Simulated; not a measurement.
## How well does each level of theory give the magnetic moment of hcp Co?

Reference value: 1.57 μB (measured, temperature not stated, spin, per atom, our sources range from 1.52 to 1.58; as tabulated in Fu and Singh (2018), arXiv:1808.09261).

```tsv
level (code)	value (μB)	cell (Å³/atom)
LDA	___	10.01
PBE	1.62	10.86
rVV10	1.60	11.02
r²SCAN	___	10.64
LC-ωPBE	1.73	10.63
r²SCAN0	2.22	12.13
Hartree–Fock	2.41	10.63
```

Problem. Some entries are withheld; supply them.

Solution. 
- LDA, value (μB): 1.51
- r²SCAN, value (μB): 1.76

Differences against the reference: LDA -0.06 μB, PBE +0.05 μB, rVV10 +0.03 μB, r²SCAN +0.19 μB, LC-ωPBE +0.16 μB, r²SCAN0 +0.65 μB, Hartree–Fock +0.84 μB.

Once the reference is moved by up to 0.10 μB (a margin picked here for doubts on the reference and the settings, and for temperature and zero-point motion) and values within 0.02 μB count as equal, the nearest can be rVV10 (+0.03 μB), PBE (+0.05 μB), LDA (-0.06 μB) or LC-ωPBE (+0.16 μB). Farthest off among them: Hartree–Fock (+0.84 μB). Within 0.4 μB: LDA, PBE, rVV10, r²SCAN, LC-ωPBE.

Computed moments are spin moments: for ferromagnetic elements the cell's total per atom, else within a sphere about the site; measured ones can hold an orbital part. Other magnetic orders were not compared. Spin-polarised runs: LDA (parallel moments), PBE (parallel moments), rVV10 (parallel moments), r²SCAN (parallel moments), LC-ωPBE (parallel moments), r²SCAN0 (parallel moments), Hartree–Fock (parallel moments). LC-ωPBE, r²SCAN0, Hartree–Fock: exact exchange on metals is sensitive to the k mesh and can open a false gap. LC-ωPBE, Hartree–Fock: the run warned that the count of filled bands differs between k points. Hartree–Fock: the PAW data were made under another functional than the one run. Values are at the level's own relaxed cell; LC-ωPBE at the r²SCAN cell; Hartree–Fock at the r²SCAN cell. The r²SCAN0 cell, relaxed on a coarser k mesh (12×12×8) than the others, came out strongly stretched along c (a = 2.50 Å, c = 4.48 Å, against 2.47 Å and 4.02 Å in r²SCAN), so its moment belongs to that distorted, larger cell and may partly reflect the mesh. Cutoffs and k meshes differ between the levels. The program's density-functional and Hartree–Fock values are scalar-relativistic unless marked +SOC, with PAW data made under PBE.

Differences are worked out from the printed values.
